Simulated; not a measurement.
C3H6O2, closed shell: at a first-order saddle point.

The input file, in.yaml:

```yaml
crystal:
  periodic: [false, false, false]
  atoms:
    - {symbol: H, position_ang: [1.312519, -0.015307, 1.425835]}
    - {symbol: C, position_ang: [1.715588, 0.755048, 0.185417]}
    - {symbol: C, position_ang: [0.400180, 0.235198, 0.191334]}
    - {symbol: O, position_ang: [-0.392538, 0.081683, -0.831148]}
    - {symbol: C, position_ang: [-1.582537, -0.686657, -0.625885]}
    - {symbol: O, position_ang: [0.086290, -0.194710, 1.362032]}
    - {symbol: H, position_ang: [2.292279, 0.779734, -0.732133]}
    - {symbol: H, position_ang: [1.795920, 1.659666, 0.786300]}
    - {symbol: H, position_ang: [-1.356776, -1.587495, -0.055740]}
    - {symbol: H, position_ang: [-1.950244, -0.934863, -1.618676]}
    - {symbol: H, position_ang: [-2.320779, -0.092396, -0.087435]}
basis:
  gaussian: {orbitals: def2-SVP}
hamiltonian: {xc: lda}
```

Command:

```bash
dft run in.yaml --threads 4 --pin off --events-out ev --progress --plain --max-ram 9574MiB
```

The run's output:

```
Functional definition: SPW92
  name "SPW92"
  cite "Dirac, Proc. Camb. Phil. Soc. 26, 376 (1930) doi:10.1017/S0305004100016108"
  cite "Slater, Phys. Rev. 81, 385 (1951) doi:10.1103/PhysRev.81.385"
  cite "Perdew & Wang, Phys. Rev. B 45, 13244 (1992) doi:10.1103/PhysRevB.45.13244"
  exchange = slater_x
  correlation = pw_c
1108 factors; their error is unknown
mean field evaluation 1: about -7225.5259 eV, gradient 6.7e1 eV
mean field evaluation 2: about -7215.2515 eV, gradient 9.1e1 eV
mean field evaluation 4: about -7235.8611 eV, gradient 8.1e0 eV
mean field evaluation 8: about -7235.9950 eV, gradient 6.5e-2 eV
mean field evaluation 16: about -7235.9419 eV, gradient 4.0e-5 eV
mean field -7235.94185655 eV, -265.9159585305 hartree, gradient 4.0e-5 eV, S^2 0.000000; 0 other end points of the search recorded, 0 dependent functions left out
reference -7235.94188662 eV, -265.9159596358 hartree; 20, 20 occupied and 80, 80 virtual orbitals, 1108 factors
Total energy: -7235.94188662 eV, -265.9159596358 hartree
```

The lines “mean field evaluation” count trial sets of orbitals through the whole run, from several starts and some on an approximate energy, so they need not fall steadily or lie above the final value.

Hardware: 4 CPU threads of a Oxide Virtual Turin-like, shared host. Wall time about 0.65 s.
